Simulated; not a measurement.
# BNH (quartet): from Hartree-Fock to the top rungs at distance B1–H3 = 1.653 Å, cc-pVDZ, part 2 of 2

Gaussian basis; cc-pVDZ, core rule «outside noble gas», up to 2 orbitals frozen.

## 9. CASSCF and MRCISD+Q, 5 electrons in 5 orbitals

Input file in.yaml:

```yaml
crystal:
  periodic: [false, false, false]
  atoms:
    - {symbol: B, position_ang: [0.000000, -0.199080, 0.762352]}
    - {symbol: N, position_ang: [0.000000, 0.073573, -0.715637]}
    - {symbol: H, position_ang: [0.000000, 1.112913, 1.767878]}
basis:
  gaussian: {orbitals: cc-pVDZ}
magnetization: {spin_polarized: false, initial_magnetization: 3}
correlation: {method: fic_mrcisd_q, electrons: outside_noble_gas, active_space: {window: {electrons: 5, orbitals: 5}}}
```

Command:

```sh
$ dft run in.yaml --threads 1 --pin off --events-out ev --progress --plain --max-ram 2393MiB
```

Log:

```text
Functional definition: HF
  name "HF"
  cite "Fock, Z. Phys. 61, 126 (1930) doi:10.1007/BF01340294"
  parent pbe
  exchange = exact_x
  correlation = 0
313 factors; integrals over basis functions are off by at most 1.1e-3 eV
mean field evaluation 1: about -2162.2578 eV, gradient 9.9e0 eV
mean field evaluation 2: about -2162.2593 eV, gradient 9.9e0 eV
mean field evaluation 4: about -2163.8329 eV, gradient 2.4e0 eV
mean field evaluation 8: about -2164.0121 eV, gradient 2.2e-1 eV
mean field evaluation 16: about -2157.8154 eV, gradient 2.6e1 eV
mean field evaluation 32: about -2159.1274 eV, gradient 2.0e1 eV
mean field -2164.01441200 eV, -79.5260628192 hartree, gradient 2.6e-6 eV, S^2 3.750000; 3 other end points of the search recorded, 0 dependent functions left out
reference -2164.01441200 eV, -79.5260628192 hartree; 8, 5 occupied and 25, 28 virtual orbitals, 313 factors
state -2164.70433572 eV, -79.5514170483 hartree
contracted CI cycle   1: correlation 0.00000000 eV, 0.0000000000 hartree, residual 1.86e1 eV
contracted CI cycle   2: correlation -4.28087957 eV, -0.1573194226 hartree, residual 2.53e0 eV
contracted CI cycle   3: correlation -4.40326432 eV, -0.1618169791 hartree, residual 8.50e-1 eV
contracted CI cycle   4: correlation -4.41786948 eV, -0.1623537088 hartree, residual 3.01e-1 eV
contracted CI cycle   5: correlation -4.42002853 eV, -0.1624330525 hartree, residual 1.25e-1 eV
contracted CI cycle   6: correlation -4.42034240 eV, -0.1624445870 hartree, residual 4.84e-2 eV
contracted CI cycle   7: correlation -4.42038828 eV, -0.1624462732 hartree, residual 1.78e-2 eV
contracted CI cycle   8: correlation -4.42039516 eV, -0.1624465260 hartree, residual 8.77e-3 eV
contracted CI cycle   9: correlation -4.42039725 eV, -0.1624466028 hartree, residual 5.05e-3 eV
contracted CI cycle  10: correlation -4.42039791 eV, -0.1624466269 hartree, residual 2.49e-3 eV
contracted CI cycle  11: correlation -4.42039804 eV, -0.1624466318 hartree, residual 1.10e-3 eV
state -2164.70433572 eV, -79.5514170483 hartree; corrected -2169.44606672 eV, -79.7256724484 hartree
Total energy: -2169.44606672 eV, -79.7256724484 hartree
```

It took 0.9 s on 1 thread of Arm Neoverse V1, shared host.

From the report: 17 determinants; active occupations 1.95, 1.00, 1.00, 1.00, 0.05.

## 10. CASSCF and NEVPT2, 5 electrons in 5 orbitals

Edit in.yaml of step 9 so:

```diff
@@ -9,2 +9,2 @@
 magnetization: {spin_polarized: false, initial_magnetization: 3}
-correlation: {method: fic_mrcisd_q, electrons: outside_noble_gas, active_space: {window: {electrons: 5, orbitals: 5}}}
+correlation: {method: sc_nevpt2, electrons: outside_noble_gas, active_space: {window: {electrons: 5, orbitals: 5}}}
```

Same command.

Log:

```text
Functional definition: HF
  name "HF"
  cite "Fock, Z. Phys. 61, 126 (1930) doi:10.1007/BF01340294"
  parent pbe
  exchange = exact_x
  correlation = 0
313 factors; integrals over basis functions are off by at most 1.1e-3 eV
mean field evaluation 1: about -2162.2578 eV, gradient 9.9e0 eV
mean field evaluation 2: about -2162.2593 eV, gradient 9.9e0 eV
mean field evaluation 4: about -2163.8329 eV, gradient 2.4e0 eV
mean field evaluation 8: about -2164.0121 eV, gradient 2.2e-1 eV
mean field evaluation 16: about -2157.8154 eV, gradient 2.6e1 eV
mean field evaluation 32: about -2159.1274 eV, gradient 2.0e1 eV
mean field -2164.01441200 eV, -79.5260628192 hartree, gradient 2.6e-6 eV, S^2 3.750000; 3 other end points of the search recorded, 0 dependent functions left out
reference -2164.01441200 eV, -79.5260628192 hartree; 8, 5 occupied and 25, 28 virtual orbitals, 313 factors
state -2164.70433572 eV, -79.5514170483 hartree
state -2164.70433572 eV, -79.5514170483 hartree; corrected -2168.51856267 eV, -79.6915873036 hartree
Total energy: -2168.51856267 eV, -79.6915873036 hartree
```

It took 0.51 s on 1 thread of Arm Neoverse V1, shared host.

From the report: 17 determinants; active occupations 1.95, 1.00, 1.00, 1.00, 0.05.

## 11. CASSCF and MRCISD+Q, 9 electrons in 9 orbitals

Edit in.yaml of step 10 so:

```diff
@@ -9,2 +9,2 @@
 magnetization: {spin_polarized: false, initial_magnetization: 3}
-correlation: {method: sc_nevpt2, electrons: outside_noble_gas, active_space: {window: {electrons: 5, orbitals: 5}}}
+correlation: {method: fic_mrcisd_q, electrons: outside_noble_gas, active_space: {window: {electrons: 9, orbitals: 9}, shells: [{species: B, l: s, shell: 2}, {species: B, l: p, shell: 2}, {species: H, l: s, shell: 1}, {species: "N", l: s, shell: 2}, {species: "N", l: p, shell: 2}]}}
```

Launched as before.

Log:

```text
Functional definition: HF
  name "HF"
  cite "Fock, Z. Phys. 61, 126 (1930) doi:10.1007/BF01340294"
  parent pbe
  exchange = exact_x
  correlation = 0
598 factors; integrals over basis functions are off by at most 1.3e-7 eV
mean field evaluation 1: about -2162.2578 eV, gradient 9.9e0 eV
mean field evaluation 2: about -2162.2593 eV, gradient 9.9e0 eV
mean field evaluation 4: about -2163.8330 eV, gradient 2.4e0 eV
mean field evaluation 8: about -2164.0121 eV, gradient 2.2e-1 eV
mean field evaluation 16: about -2157.8154 eV, gradient 2.6e1 eV
mean field evaluation 32: about -2159.1274 eV, gradient 2.0e1 eV
mean field -2164.01443203 eV, -79.5260635555 hartree, gradient 2.6e-6 eV, S^2 3.750000; 3 other end points of the search recorded, 0 dependent functions left out
reference -2164.01443203 eV, -79.5260635555 hartree; 8, 5 occupied and 25, 28 virtual orbitals, 598 factors
state -2165.91195777 eV, -79.5957963404 hartree
contracted CI cycle   1: correlation 0.00000000 eV, 0.0000000000 hartree, residual 1.67e1 eV
contracted CI cycle   2: correlation -3.28711970 eV, -0.1207994208 hartree, residual 2.95e0 eV
contracted CI cycle   3: correlation -3.39826456 eV, -0.1248839193 hartree, residual 6.13e-1 eV
contracted CI cycle   4: correlation -3.40367992 eV, -0.1250829299 hartree, residual 1.50e-1 eV
contracted CI cycle   5: correlation -3.40397598 eV, -0.1250938099 hartree, residual 3.40e-2 eV
contracted CI cycle   6: correlation -3.40399198 eV, -0.1250943978 hartree, residual 8.69e-3 eV
contracted CI cycle   7: correlation -3.40399298 eV, -0.1250944348 hartree, residual 2.20e-3 eV
contracted CI cycle   8: correlation -3.40399305 eV, -0.1250944371 hartree, residual 5.10e-4 eV
state -2165.91195777 eV, -79.5957963404 hartree; corrected -2169.48480489 eV, -79.7270960503 hartree
Total energy: -2169.48480489 eV, -79.7270960503 hartree
Checks for a lower state left out: starts, orbital_swaps
```

Run time: 3.8 s. Hardware: 1 thread of Arm Neoverse V1, shared host; peak memory 0.33 GiB.

From the report: 3,528 determinants; active occupations 1.99, 1.97, 1.94, 1.00, 1.00, 0.99, 0.06, 0.03, 0.02.

## 12. CASSCF and NEVPT2, 9 electrons in 9 orbitals

Input file in.yaml:

```yaml
crystal:
  periodic: [false, false, false]
  atoms:
    - {symbol: B, position_ang: [0.000000, -0.199080, 0.762352]}
    - {symbol: N, position_ang: [0.000000, 0.073573, -0.715637]}
    - {symbol: H, position_ang: [0.000000, 1.112913, 1.767878]}
basis:
  gaussian: {orbitals: cc-pVDZ}
magnetization: {spin_polarized: false, initial_magnetization: 3}
correlation: {method: sc_nevpt2, electrons: outside_noble_gas, active_space: {window: {electrons: 9, orbitals: 9}, shells: [{species: B, l: s, shell: 2}, {species: B, l: p, shell: 2}, {species: H, l: s, shell: 1}, {species: "N", l: s, shell: 2}, {species: "N", l: p, shell: 2}]}}
```

Launched as before.

Log:

```text
Functional definition: HF
  name "HF"
  cite "Fock, Z. Phys. 61, 126 (1930) doi:10.1007/BF01340294"
  parent pbe
  exchange = exact_x
  correlation = 0
598 factors; integrals over basis functions are off by at most 1.3e-7 eV
mean field evaluation 1: about -2162.2578 eV, gradient 9.9e0 eV
mean field evaluation 2: about -2162.2593 eV, gradient 9.9e0 eV
mean field evaluation 4: about -2163.8330 eV, gradient 2.4e0 eV
mean field evaluation 8: about -2164.0121 eV, gradient 2.2e-1 eV
mean field evaluation 16: about -2157.8154 eV, gradient 2.6e1 eV
mean field evaluation 32: about -2159.1274 eV, gradient 2.0e1 eV
mean field -2164.01443203 eV, -79.5260635555 hartree, gradient 2.6e-6 eV, S^2 3.750000; 3 other end points of the search recorded, 0 dependent functions left out
reference -2164.01443203 eV, -79.5260635555 hartree; 8, 5 occupied and 25, 28 virtual orbitals, 598 factors
state -2165.91195777 eV, -79.5957963404 hartree
state -2165.91195777 eV, -79.5957963404 hartree; corrected -2168.74530612 eV, -79.6999199714 hartree
Total energy: -2168.74530612 eV, -79.6999199714 hartree
Checks for a lower state left out: starts, orbital_swaps
```

Run time: 2.1 s. Hardware: 1 thread of Arm Neoverse V1, shared host.

From the report: 3,528 determinants; active occupations 1.99, 1.97, 1.94, 1.00, 1.00, 0.99, 0.06, 0.03, 0.02.

## 13. Natural occupations

Natural occupations of the CASSCF valence state about the gap (report; correlated orbitals 1 to 9): 1.989, 1.971, 1.941, 1.003, 0.998, 0.994, 0.057, 0.026, 0.020. The count of effectively unpaired electrons, Σ n²(2 − n)², is 3.03; a single determinant of this spin has 3.

## 14. The ladder

The yardstick is UCCSDT(Q), where the cluster series has nearly closed. Rows without a time come out of other runs: HF, MP2 and CCSD of CCSD(T), CCSDT of CCSDT(Q), CASSCF and MRCISD of the multireference runs. The times of RCCSD(T), UCCSD(T) include forces.

Differences are taken before rounding.

```tsv
method	energy from the lowest RHF (meV)	from UCCSDT(Q) (meV)	time
RHF	0.0	+5498.3	
UHF	-229.7	+5268.6	
RMP2	-4369.4	+1128.9	
UMP2	-4357.0	+1141.3	
CISD	-5030.2	+468.1	1.8 s
RCCSD	-5311.1	+187.3	
UCCSD	-5319.7	+178.7	
RCCSD(T)	-5449.5	+48.8	1.9 s
UCCSD(T)	-5451.9	+46.5	1.7 s
BCCD(T)	-5451.1	+47.3	1.3 s
RCCSDT	-5488.2	+10.1	
UCCSDT	-5489.6	+8.7	
RCCSDT(Q)	-5496.0	+2.4	10 s
UCCSDT(Q)	-5498.3	0	9 s
CASSCF pair	-689.9	+4808.4	
NEVPT2 pair	-4504.2	+994.2	0.51 s
MRCISD pair	-5110.3	+388.0	
MRCISD+Q pair	-5431.7	+66.7	0.9 s
CASSCF valence	-1897.5	+3600.8	
NEVPT2 valence	-4730.9	+767.4	2.1 s
MRCISD valence	-5301.5	+196.8	
MRCISD+Q valence	-5470.4	+27.9	3.8 s
```

Among the levels timed on like hardware and quicker than the yardstick, those that no quicker one beats, quickest first: NEVPT2 pair (0.51 s, +994.2 meV); MRCISD+Q pair (0.9 s, +66.7 meV); BCCD(T) (1.3 s, +47.3 meV); UCCSD(T) (1.7 s, +46.5 meV); MRCISD+Q valence (3.8 s, +27.9 meV).

## 15. What came out

The summary covers parts 1 to 2.

| quantity | value |
| --- | --- |
| UCCSDT(Q) below the RHF energy | -5.4983 eV |
| RMP2 from UCCSDT(Q) | +1128.9 meV |
| UMP2 from UCCSDT(Q) | +1141.3 meV |
| RCCSD from UCCSDT(Q) | +187.3 meV |
| RCCSD(T) from UCCSDT(Q) | +48.8 meV |
| UCCSD(T) from UCCSDT(Q) | +46.5 meV |
| RCCSDT(Q) from UCCSDT(Q) | +2.4 meV |
| NEVPT2 pair from UCCSDT(Q) | +994.2 meV |
| MRCISD+Q pair from UCCSDT(Q) | +66.7 meV |
| NEVPT2 valence from UCCSDT(Q) | +767.4 meV |
| levels within 1 kcal/mol (43 meV) | RCCSDT, UCCSDT, RCCSDT(Q), MRCISD+Q valence |
| T1 diagnostic | 0.035 |
| effectively unpaired electrons | 3.03 |

In words: RCCSD(T) lands +48.8 meV from the yardstick (0.9 % of the correlation energy). One determinant dominates. Of the multireference levels listed MRCISD+Q valence comes nearest in total energy (+27.9 meV), which doesn't show that its space is the better one. These misses are within one basis, not against nature; the frozen cores of restricted and unrestricted runs differ, which can shift their rows.

For cost: MRCISD+Q valence gets within 27.9 meV in 3.8 s, where UCCSDT(Q) took 9 s; the quickest level in the cost chart, NEVPT2 pair, takes 0.51 s and misses by 994.2 meV.
